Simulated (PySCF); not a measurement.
# 2-Pentene, (Z)- (C₅H₁₀): geometry, NMR shifts, spin-spin couplings, electronic excitations and core binding energies

Aim: predict the NMR shifts, spin-spin couplings, electronic excitations and core binding energies of 2-Pentene, (Z)- (C₅H₁₀) (`C/C=C\CC`).

The runs use PySCF 2.14.0, with density-fitted response routines of our own; the level of theory stands in each step. All values are computed, except where a source is named. Atoms count from 0, in the outputs and in this text.

**1. The molecule as given**

15 atoms, charge 0, multiplicity 1; geometry from: MMFF94s.

Bonds of the start (Å): C0–C1 1.49, C1–C2 1.34, C2–C3 1.50, C3–C4 1.52, C0–H5 1.09, C0–H6 1.09, C0–H7 1.09, C1–H8 1.09, C2–H9 1.09, C3–H10 1.09, C3–H11 1.10, C4–H12 1.09, C4–H13 1.10, C4–H14 1.10.

**2. Relaxing the molecule at PBE0-D3(BJ)/def2-SVP**

What the job is given:

```
{"job": {"xc": "PBE0", "basis": "def2-SVP", "d3": "d3bj", "grid": 1, "kind": "geom"}, "charge": 0, "multiplicity": 1}
C      2.056946     0.445716    -0.424466
C      1.319968    -0.059391     0.773300
C      0.057662    -0.513218     0.830171
C     -0.917120    -0.657059    -0.302800
C     -2.058840     0.339745    -0.179752
H      2.907097    -0.208789    -0.639728
H      1.437781     0.508257    -1.321723
H      2.443312     1.449374    -0.220034
H      1.890240    -0.038551     1.701528
H     -0.317660    -0.832834     1.802446
H     -0.435688    -0.538723    -1.277624
H     -1.322142    -1.675727    -0.282972
H     -2.771945     0.200562    -0.998624
H     -2.599651     0.210530     0.763941
H     -1.689960     1.370107    -0.223664
```

**Question.** This job is followed by: GIAO PBE0/pcSseg-1 NMR shielding, non-relativistic, gas phase; B3LYP/pcJ-1 indirect spin-spin coupling, non-relativistic, gas phase; TDDFT CAM-B3LYP/def2-SVPD, vertical, gas phase, core orbitals frozen in the response; GIAO B3LYP/pcSseg-2 NMR shielding, non-relativistic, gas phase; delta-SCF UKS SCAN, pcX-2 on the ionised atom, pcseg-1 elsewhere, spin-free X2C. What will the session give for the following? point group; rotational constants (main isotopes); ¹³C shifts against TMS (PBE0/pcSseg-1); ¹H shifts against TMS (PBE0/pcSseg-1, means over atoms taken as alike); largest coupling of the table (B3LYP/pcJ-1); lowest singlet (CAM-B3LYP/def2-SVPD); brightest single state of those computed; lowest triplet; vertical ionisation energy (ΔSCF); C1s binding energies, SCAN/pcX-2; range of the shift of C2.

The runs gave:

| quantity | value |
| --- | --- |
| point group | C1 |
| rotational constants (main isotopes) | 10.87, 2.61, 2.38 GHz |
| ¹³C shifts against TMS (PBE0/pcSseg-1) | 140.2, 131.9, 23.4, 16.4, 14.8 ppm |
| ¹H shifts against TMS (PBE0/pcSseg-1, means over atoms taken as alike) | 5.59, 5.56, 2.04, 1.71, 0.96 ppm |
| largest coupling of the table (B3LYP/pcJ-1) | ¹J(C,H) C1–H8, 159.9 Hz |
| lowest singlet (CAM-B3LYP/def2-SVPD) | 6.77 eV (183 nm), f = 0.026 |
| brightest single state of those computed | state 2, 7.20 eV, f = 0.393 |
| lowest triplet | 4.33 eV |
| vertical ionisation energy (ΔSCF) | 9.09 eV |
| C1s binding energies, SCAN/pcX-2 | C0 290.65, C3 290.57, C4 290.47, C1 290.06, C2 289.97 eV |
| range of the shift of C2 | 140.2 to 145.1 ppm |

What this shows: Over 5 steps the energy fell by 0.023 eV; of the close pairs, C3–H11 changed most, 1.096 to 1.105 Å. No frequency check was run at this level, so the end point may be a saddle. Of the pairs tabulated at B3LYP/pcJ-1, C1–H8 couples most strongly (159.9 Hz; Fermi contact 158.6 Hz). Couplings across rotatable bonds belong to this one conformer; where others are populated, the observed values are averages. The first singlet state (HOMO→LUMO 0.61, HOMO→LUMO+1 0.21) lies at 6.77 eV and is weak; of the 10 states computed, the strongest absorption comes from state 2 at 7.20 eV. The lowest triplet lies 2.43 eV below the lowest singlet (triplets in Tamm-Dancoff, singlets in full TDDFT). At CAM-B3LYP/def2-SVPD, the highest states lie near or above the ionisation energy, where they hang on the basis. ΔSCF puts the ionisation energy at 9.09 eV, 0.85 eV above −ε(HOMO). The dipole moment, 0.28 D, compares with 0.28 D measured (one conformer here). C0 (allylic methyl carbon) binds its C1s electron 0.69 eV more tightly than C2 (alkene CH). In ppm, C2 moves most: its shift spreads over 4.9 ppm, from 140.2 (PBE0/pcSseg-1) to 145.1 (B3LYP/pcSseg-2).

**Sources of the measured values.**

NIST CCCBDB Release 22 (SRD 101), experimental dipoles reports, for the gas: dipole moment 0.283 D.

Cost: 6 timed runs behind this (inputs of 15 atoms) needed 8 to 35 s of wall time each (median 24 s), on one thread (processor not recorded). Of these: PBE0/pcSseg-1 NMR shielding, 8 s; PBE0-D3(BJ)/def2-SVP geometry optimisation, 19 s; B3LYP/pcJ-1 indirect spin-spin coupling, 22 s; TDDFT CAM-B3LYP/def2-SVPD, 30 s; B3LYP/pcSseg-2 NMR shielding, 35 s. The times give a sense of scale, and aren't a controlled comparison.
